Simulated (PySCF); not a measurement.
# PH₃: NMR shifts

Aim: predict the NMR shifts of PH₃ (`P`).

Computed with PySCF 2.14.0, with density-fitted response routines of our own, on a single molecule in the gas phase. Atoms are numbered from 0 throughout.

### Step 1. The molecule as given

4 atoms, charge 0, multiplicity 1; geometry from: GFN2-xTB.

Bonds of the start (Å): P0–H1 1.39, P0–H2 1.39, P0–H3 1.39.

### Step 2. NMR shieldings: PBE0/pcSseg-1

Job settings and geometry (Å):

```
{"job": {"kind": "nmr", "xc": "PBE0", "basis": "pcSseg-1"}, "charge": 0, "multiplicity": 1}
P     -0.001477     0.003466     0.570380
H     -0.558658     1.008622    -0.205648
H      1.158342    -0.016325    -0.189555
H     -0.587973    -0.990990    -0.198030
```

With the program's defaults for keys left out, this is: GIAO PBE0/pcSseg-1 NMR shielding, non-relativistic, gas phase.

Predict these results of the whole session: 1H shifts against TMS (PBE0/pcSseg-1, means over atoms taken as alike); 31P shifts against H3PO4 (PBE0/pcSseg-1).

**Answer**, as computed:

| quantity | value |
| --- | --- |
| 1H shifts against TMS (PBE0/pcSseg-1, means over atoms taken as alike) | 1.47 ppm |
| 31P shifts against H3PO4 (PBE0/pcSseg-1) | -293.0 ppm |
| measured, and computed on the same scale | H1 σ 29.24, 30.25; P0 σ 594.5, 611.4 ppm |

At PBE0/pcSseg-1: Shielding is most anisotropic at P0 (span 73 ppm, paramagnetic term -355 ppm). The one measured 1H shielding is missed by +1.01 ppm (computed less measured, unscaled). The one measured 31P shielding is missed by +16.9 ppm (computed less measured, unscaled). Vibration and temperature are missing from the calculation, so part of the miss against the measured shifts is not the functional's.

**Sources of the measured values.**

From G. L. Stoychev, PhD thesis, Univ. Bonn 2021 (Stoychev, Auer, Izsak, Neese, JCTC 2018, 14, 619), for the gas: 1H shielding of H1, H2, H3 29.24 ppm; 31P shielding of P0 594.5 ppm.

Run time: the PBE0/pcSseg-1 NMR shielding run behind this (4 atoms in its input) needed 1 s of wall time on one thread (processor not recorded).
